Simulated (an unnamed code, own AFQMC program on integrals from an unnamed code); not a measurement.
# AlNH (doublet): quantum Monte Carlo beside coupled cluster at angle Al1–N2–H3 = 91.3°, cc-pVDZ, part 2 of 2

unnamed code, Gaussian basis, and an in-house AFQMC program on its integrals; all values are calculated; cc-pVDZ, frozen cores. Earlier steps stand in the parts before.

## Step 9: CCSDT(Q) on UHF

Contents of in.yaml:

```yaml
crystal:
  periodic: [false, false, false]
  atoms:
    - {symbol: Al, position_ang: [0.000000, 0.233907, 0.576562]}
    - {symbol: N, position_ang: [0.000000, -0.481846, -1.006583]}
    - {symbol: H, position_ang: [0.000000, 0.434467, -1.446159]}
basis:
  gaussian: {orbitals: cc-pVDZ}
magnetization: {spin_polarized: true, initial_magnetization: 1}
correlation: {method: ccsdt_q, electrons: outside_noble_gas}
```

Started as:

```console
> dft run in.yaml --threads 1 --pin off --events-out ev --progress --plain --max-ram 1382MiB
```

What it wrote:

```text
Functional definition: HF
  name "HF"
  cite "Fock, Z. Phys. 61, 126 (1930) doi:10.1007/BF01340294"
  parent pbe
  exchange = exact_x
  correlation = 0
694 factors; integrals over basis functions are off by at most 1.7e-7 eV
mean field evaluation 1: about -8072.9365 eV, gradient 3.0e1 eV
mean field evaluation 2: about -8072.9393 eV, gradient 3.0e1 eV
mean field evaluation 4: about -8077.9921 eV, gradient 2.8e0 eV
mean field evaluation 8: about -8078.4330 eV, gradient 4.9e-1 eV
mean field evaluation 16: about -8078.4860 eV, gradient 6.6e-1 eV
mean field evaluation 32: about -8078.3684 eV, gradient 9.0e-1 eV
mean field evaluation 64: about -8078.4551 eV, gradient 9.9e-7 eV
mean field evaluation 96: about -8067.9692 eV, gradient 2.1e1 eV
mean field evaluation 128: about -8075.3664 eV, gradient 8.6e0 eV
mean field evaluation 160: about -8078.3991 eV, gradient 4.0e0 eV
mean field evaluation 192: about -8077.7262 eV, gradient 2.5e-1 eV
mean field evaluation 224: about -8076.7722 eV, gradient 1.1e0 eV
mean field evaluation 256: about -8077.5824 eV, gradient 3.2e0 eV
mean field evaluation 288: about -8073.6349 eV, gradient 7.7e0 eV
mean field evaluation 320: about -8078.3375 eV, gradient 7.3e0 eV
mean field evaluation 352: about -8075.4965 eV, gradient 1.9e-1 eV
mean field evaluation 384: about -8075.2466 eV, gradient 6.4e-2 eV
mean field evaluation 416: about -8073.7204 eV, gradient 7.2e0 eV
mean field evaluation 448: about -8074.8356 eV, gradient 1.2e0 eV
mean field evaluation 480: about -8073.4269 eV, gradient 8.1e-4 eV
mean field evaluation 512: about -8074.0907 eV, gradient 6.3e0 eV
mean field evaluation 544: about -8071.9426 eV, gradient 1.1e-1 eV
mean field evaluation 576: about -8076.7199 eV, gradient 9.6e-1 eV
mean field evaluation 608: about -8076.7247 eV, gradient 1.2e0 eV
mean field evaluation 640: about -8076.4021 eV, gradient 2.5e0 eV
mean field evaluation 672: about -8075.4625 eV, gradient 1.4e0 eV
mean field evaluation 704: about -8074.5317 eV, gradient 1.3e0 eV
mean field evaluation 736: about -8068.2815 eV, gradient 8.0e0 eV
mean field evaluation 768: about -8078.6062 eV, gradient 5.2e-2 eV
mean field evaluation 800: about -8075.2251 eV, gradient 3.8e0 eV
mean field evaluation 832: about -8077.6781 eV, gradient 9.0e-1 eV
mean field evaluation 864: about -8076.1013 eV, gradient 1.1e1 eV
mean field evaluation 896: about -8078.4548 eV, gradient 6.8e-2 eV
mean field evaluation 928: about -8075.4699 eV, gradient 8.7e-1 eV
mean field evaluation 960: about -8075.2469 eV, gradient 8.1e-2 eV
mean field evaluation 992: about -8078.4548 eV, gradient 7.9e-2 eV
mean field evaluation 1024: about -8078.6068 eV, gradient 2.1e-3 eV
mean field evaluation 1056: about -8078.6068 eV, gradient 2.0e-3 eV
mean field evaluation 1088: about -8076.9356 eV, gradient 9.0e0 eV
mean field evaluation 1120: about -8078.6068 eV, gradient 9.0e-4 eV
mean field evaluation 1152: about -8073.3881 eV, gradient 5.7e0 eV
mean field evaluation 1184: about -8075.4973 eV, gradient 1.0e-3 eV
mean field evaluation 1216: about -8073.6287 eV, gradient 5.6e0 eV
mean field evaluation 1248: about -8077.7214 eV, gradient 2.5e-4 eV
mean field -8078.65319612 eV, -296.8850290495 hartree, gradient 2.3e-6 eV, S^2 0.934190; 22 other end points of the search recorded, 0 dependent functions left out
determinant -8078.65319612 eV, -296.8850290495 hartree, with singles and doubles -8084.32078871 eV, -297.0933092355 hartree
determinant -8078.60683189 eV, -296.8833251957 hartree, with singles and doubles -8084.24325290 eV, -297.0904598472 hartree
determinant -8078.45509620 eV, -296.8777490117 hartree, with singles and doubles -8084.52459788 eV, -297.1007990846 hartree
determinant -8077.72790065 eV, -296.8510250683 hartree, with singles and doubles -8084.27596385 eV, -297.0916619524 hartree
determinant -8077.72136522 eV, -296.8507848956 hartree, with singles and doubles -8084.36515302 eV, -297.0949395939 hartree
determinant -8076.59894858 eV, -296.8095368451 hartree, with singles and doubles -8081.49144261 eV, -296.9893326843 hartree
determinant -8075.53586263 eV, -296.7704691568 hartree, with singles and doubles -8080.61218121 eV, -296.9570204236 hartree
determinant -8075.49727049 eV, -296.7690509218 hartree, with singles and doubles -8081.08225215 eV, -296.9742952121 hartree
determinant -8075.30132356 eV, -296.7618500051 hartree, with singles and doubles -8080.98667846 eV, -296.9707829438 hartree
determinant -8075.24685535 eV, -296.7598483352 hartree, with singles and doubles -8081.03356312 eV, -296.9725059236 hartree
determinant -8078.65319612 eV, -296.8850290495 hartree, with singles and doubles -8084.23826637 eV, -297.0902765956 hartree
determinant -8078.60683189 eV, -296.8833251957 hartree, with singles and doubles -8084.24370949 eV, -297.0904766266 hartree
determinant -8078.45509620 eV, -296.8777490117 hartree, with singles and doubles -8084.54551799 eV, -297.1015678843 hartree
determinant -8077.72790065 eV, -296.8510250683 hartree, with singles and doubles -8084.37409753 eV, -297.0952682987 hartree
determinant -8077.72136522 eV, -296.8507848956 hartree, with singles and doubles -8084.41434972 eV, -297.0967475393 hartree
6 core orbitals not correlated: weight in the atoms' cores, before any rotation towards them, 1.000 or more for the frozen orbitals, at most 0.000 for the correlated occupied ones
reference -8078.45509620 eV, -296.8777490117 hartree; 5, 4 occupied and 26, 27 virtual orbitals, 694 factors
second order -5.22314101 eV of doubles, -0.00000000 eV of singles
cycle   1  -5.56971034 eV  change   -3.5e-1 eV  update   1.1e-1
cycle   2  -5.94884194 eV  change   -3.8e-1 eV  update   5.8e-2
cycle   3  -6.25718331 eV  change   -3.1e-1 eV  update   4.8e-2
cycle   4  -6.28551298 eV  change   -2.8e-2 eV  update   2.9e-2
cycle   5  -6.31351077 eV  change   -2.8e-2 eV  update   2.2e-2
cycle   6  -6.37447247 eV  change   -6.1e-2 eV  update   1.4e-2
cycle   7  -6.37001847 eV  change    4.5e-3 eV  update   7.5e-3
cycle   8  -6.37803431 eV  change   -8.0e-3 eV  update   4.2e-3
cycle   9  -6.38461513 eV  change   -6.6e-3 eV  update   2.1e-3
cycle  10  -6.38234716 eV  change    2.3e-3 eV  update   1.0e-3
cycle  11  -6.38373076 eV  change   -1.4e-3 eV  update   6.2e-4
cycle  12  -6.38393699 eV  change   -2.1e-4 eV  update   3.1e-4
cycle  13  -6.38408095 eV  change   -1.4e-4 eV  update   1.9e-4
cycle  14  -6.38421972 eV  change   -1.4e-4 eV  update   1.1e-4
cycle  15  -6.38428354 eV  change   -6.4e-5 eV  update   6.7e-5
cycle  16  -6.38426823 eV  change    1.5e-5 eV  update   4.4e-5
cycle  17  -6.38426972 eV  change   -1.5e-6 eV  update   2.7e-5
cycle  18  -6.38425936 eV  change    1.0e-5 eV  update   1.5e-5
cycle  19  -6.38425611 eV  change    3.3e-6 eV  update   9.5e-6
cycle  20  -6.38425290 eV  change    3.2e-6 eV  update   5.9e-6
cycle  21  -6.38425007 eV  change    2.8e-6 eV  update   2.9e-6
cycle  22  -6.38424723 eV  change    2.8e-6 eV  update   1.5e-6
cycle  23  -6.38424592 eV  change    1.3e-6 eV  update   8.4e-7
cycle  24  -6.38424548 eV  change    4.4e-7 eV  update   5.3e-7
perturbative correction -0.03773075 eV, -0.0013865797 hartree
Total energy: -8084.87707243 eV, -297.1137522853 hartree
```

It took 27 s on 1 thread of Intel Xeon Platinum 8259CL at 2.50GHz (Skylake/Cascade Lake), shared host.

From the report: ⟨S²⟩ of the determinant 0.860 (pure doublet: 0.75); correlation -6.4220 eV; T1 0.077; largest double amplitude 0.09.

## Step 10: Phaseless AFQMC, CISD trial on UHF

It reads the integrals that the CCSD(T) run on this determinant wrote.

Started as:

```console
> afqmc ham --method phaseless --trial cisd --walkers 60 --populations 1 --least-time 40 --time-step 0.005 --steps-per-block 50 --equilibration-blocks 28 --max-blocks 300 --target-error 0.00036 --factor-cut 1e-05 --start spin_pure --seed 6530 --release-times 0.24,0.51,0.99,1.62,2.4 --release-step 0.03 --release-every 4 --taylor-order 6
```

What it wrote:

```text
orbitals 31  electrons 5 4  factors 231 of 362
reference energy -296.87774581 Eh
CCSD correlation -0.22381861 Eh in 15 cycles, weight of the determinant in the CISD state 0.8017
energy of the start -297.096746 Eh
 block  time / (1/Eh)  mean weight  energy / Eh
     1     0.250  1.0006  -297.097338
     2     0.500  0.9980  -297.100352
     3     0.750  1.0009  -297.101485
     4     1.000  0.9997  -297.108366
     5     1.250  0.9983  -297.101367
     6     1.500  0.9995  -297.102494
     7     1.750  0.9981  -297.102582
     8     2.000  1.0011  -297.103149
     9     2.250  1.0000  -297.105523
    10     2.500  1.0003  -297.106452
    17     4.250  1.0016  -297.108548
    25     6.250  0.9994  -297.115570
    33     8.250  0.9983  -297.101596
    41    10.250  1.0010  -297.109627
    49    12.250  0.9990  -297.107180
    57    14.250  0.9999  -297.104610
    65    16.250  0.9983  -297.105396
    73    18.250  0.9996  -297.108608
    81    20.250  0.9963  -297.105682
    89    22.250  1.0008  -297.118519
    97    24.250  0.9978  -297.110632
   105    26.250  1.0018  -297.100769
   113    28.250  0.9979  -297.103937
   121    30.250  0.9985  -297.109858
   129    32.250  1.0004  -297.101826
   137    34.250  0.9978  -297.115439
   145    36.250  1.0022  -297.108528
   153    38.250  0.9959  -297.115367
   161    40.250  1.0015  -297.106794
   169    42.250  0.9990  -297.112428
   177    44.250  0.9993  -297.105849
   185    46.250  0.9991  -297.107003
   193    48.250  1.0000  -297.101352
   201    50.250  0.9987  -297.104017
   209    52.250  0.9996  -297.109814
   217    54.250  1.0022  -297.105487
   225    56.250  1.0029  -297.121226
   233    58.250  0.9998  -297.109875
   241    60.250  0.9989  -297.138625
   249    62.250  0.9955  -297.108238
   257    64.250  1.0024  -297.117898
   265    66.250  1.0017  -297.114549
   273    68.250  1.0001  -297.104464
   281    70.250  1.0010  -297.116910
   289    72.250  1.0009  -297.109732
   297    74.250  0.9994  -297.099630
   305    76.250  1.0007  -297.103705
   313    78.250  1.0037  -297.137497
   321    80.250  1.0027  -297.111324
blocks merged  error / Eh  count
     1  0.000468  300
     2  0.000557  150
     4  0.000628  75
     8  0.000659  37
    16  0.000628  18
    32  0.000602  9
released: time / (1/Eh)  energy / Eh  error  mean overlap
  0.24  -297.110884  0.000769  1.0113
  0.51  -297.112389  0.000891  1.0029
  0.99  -297.112335  0.000604  1.0143
  1.62  -297.112110  0.000794  1.0106
  2.40  -297.112484  0.001049  1.0157
energy -297.111460 +/- 0.000659 Eh
```

Energy -8084.8147 ± 0.0179 eV. Caveats: constraint bias not in the error; error above the target.

## Step 11: Phaseless AFQMC, single-determinant trial on UHF

It reads the integrals that the CCSD(T) run on this determinant wrote.

Started as:

```console
> afqmc ham --method phaseless --trial hf --walkers 120 --populations 1 --least-time 40 --time-step 0.005 --steps-per-block 20 --equilibration-blocks 112 --max-blocks 600 --target-error 0.00108 --factor-cut 1e-05 --start spin_pure --seed 5903 --taylor-order 6
```

What it wrote:

```text
orbitals 31  electrons 5 4  factors 231 of 362
reference energy -296.87774581 Eh
CCSD correlation -0.22381861 Eh in 15 cycles, weight of the determinant in the CISD state 0.8017
energy of the start -296.879796 Eh
 block  time / (1/Eh)  mean weight  energy / Eh
     1     0.100  1.0004  -296.931273
     2     0.200  0.9998  -296.968154
     3     0.300  1.0014  -296.986718
     4     0.400  1.0004  -297.012250
     5     0.500  1.0018  -297.033055
     6     0.600  1.0001  -297.036903
     7     0.700  1.0010  -297.054410
     8     0.800  1.0009  -297.044268
     9     0.900  0.9996  -297.058626
    10     1.000  0.9997  -297.061665
    18     1.800  1.0023  -297.075374
    35     3.500  0.9980  -297.110496
    52     5.200  0.9993  -297.109350
    69     6.900  0.9990  -297.104503
    86     8.600  1.0000  -297.129683
   103    10.300  1.0018  -297.085698
   120    12.000  0.9991  -297.100889
   137    13.700  1.0003  -297.127512
   154    15.400  1.0022  -297.148464
   171    17.100  0.9980  -297.181204
   188    18.800  1.0001  -297.135239
   205    20.500  1.0009  -297.113804
   222    22.200  1.0012  -297.134725
   239    23.900  1.0011  -297.118238
   256    25.600  0.9983  -297.112286
   273    27.300  0.9980  -297.107313
   290    29.000  1.0018  -297.118075
   307    30.700  0.9988  -297.071065
   324    32.400  0.9988  -297.102124
   341    34.100  1.0001  -297.118202
   358    35.800  1.0011  -297.090012
   375    37.500  0.9994  -297.118408
   392    39.200  1.0002  -297.101858
   409    40.900  1.0018  -297.121299
   426    42.600  0.9974  -297.110899
   443    44.300  1.0009  -297.100998
   460    46.000  1.0001  -297.089858
   477    47.700  1.0017  -297.114728
   494    49.400  1.0022  -297.142497
   511    51.100  0.9987  -297.098794
   528    52.800  0.9988  -297.084832
   545    54.500  1.0019  -297.108962
   562    56.200  0.9971  -297.089804
   579    57.900  0.9978  -297.072833
   596    59.600  0.9986  -297.114080
   613    61.300  0.9985  -297.115107
   630    63.000  0.9999  -297.094061
   647    64.700  0.9979  -297.104337
   664    66.400  1.0006  -297.109908
   681    68.100  0.9996  -297.079742
   698    69.800  1.0000  -297.064349
blocks merged  error / Eh  count
     1  0.000861  600
     2  0.001139  300
     4  0.001480  150
     8  0.001825  75
    16  0.002280  37
    32  0.003059  18
    64  0.004041  9
energy -297.106065 +/- 0.003059 Eh
```

Hardware: 1 thread of Intel Xeon Platinum 8259CL at 2.50GHz (Skylake/Cascade Lake), shared host.

Energy -8084.6679 ± 0.0832 eV. The run doesn't count as converged. Caveats: constraint bias not in the error; error not settled; halves of the run differ; error above the target. The error still grows with block length (0.0620 to 0.1100 eV), so the bar may be too small.

## Step 12: Free-projection AFQMC, CISD trial on UHF

It reads the integrals that the CCSD(T) run on this determinant wrote.

Started as:

```console
> afqmc ham --method free --trial cisd --walkers 60 --time-step 0.03 --max-blocks 80 --target-error 0.00036 --factor-cut 1e-05 --seed 1030 --times 0,0.3,0.6,1.2,1.8,2.4,3.6,4.8,6 --taylor-order 8
```

What it wrote:

```text
orbitals 31  electrons 5 4  factors 231 of 362
reference energy -296.87774581 Eh
CCSD correlation -0.22381861 Eh in 15 cycles, weight of the determinant in the CISD state 0.8017
repeat  energy at the last time / Eh  error
    10  -297.116006  0.004606
    20  -297.113013  0.002542
    30  -297.113545  0.001641
    40  -297.114676  0.001424
    50  -297.114245  0.001532
    60  -297.114791  0.001475
    70  -297.114756  0.001784
    80  -297.114843  0.001652
time / (1/Eh)  energy / Eh  error  mean overlap
  0.00  -297.101706  0.000325  1.2474
  0.30  -297.107493  0.000505  1.2490
  0.60  -297.109288  0.000432  1.2623
  1.20  -297.111023  0.000486  1.2742
  1.80  -297.112066  0.000643  1.2721
  2.40  -297.113155  0.000580  1.2715
  3.60  -297.112441  0.000977  1.2697
  4.80  -297.111949  0.001128  1.2992
  6.00  -297.114843  0.001652  1.2581
energy -297.114843 +/- 0.001652 Eh
```

Energy -8084.9068 ± 0.0450 eV. The run doesn't count as converged. Caveats: remainder of the start not in the error; start is not spin pure; error above the target.

## Step 13: AFQMC on the ladder

On the UHF determinant, counted from CCSDT(Q) (a yardstick, not exact):

```
                                              level  energy (eV)  from CCSDT(Q) (kJ/mol)  statistical error (kJ/mol)
                                                 HF   -8078.4550                  +619.6                                     
                                                MP2   -8083.6781                  +115.7                                     
                                               CCSD   -8084.5454                   +32.0                                     
                                            CCSD(T)   -8084.7841                    +9.0                                     
                                           CCSDT(Q)   -8084.8771                     0.0                                     
Phaseless AFQMC, CISD trial, step 0.005, 60 walkers   -8084.8147                    +6.0                         1.7
```

The functionals' totals stand on their own zeros and serve differences with other points: PBE -8095.478 eV; r2SCAN -8099.293 eV; PBE0 -8095.943 eV; B3LYP -8101.442 eV; wB97M-V -8099.876 eV; B2PLYP -8096.111 eV.

## Step 14: Outcome

This closing draws on all 2 parts.

```
                                        quantity              value
                    CCSD(T) on UHF from CCSDT(Q)        +9.0 kJ/mol
Phaseless AFQMC, CISD trial on UHF from CCSDT(Q)  +6.0 ± 1.7 kJ/mol
```

**Reading.** On UHF the phaseless walk with the CISD trial lies +6.0 kJ/mol from CCSDT(Q), 3 times its error bar. Error bars are statistical and leave out the constraint, the time step and what remains of the start.
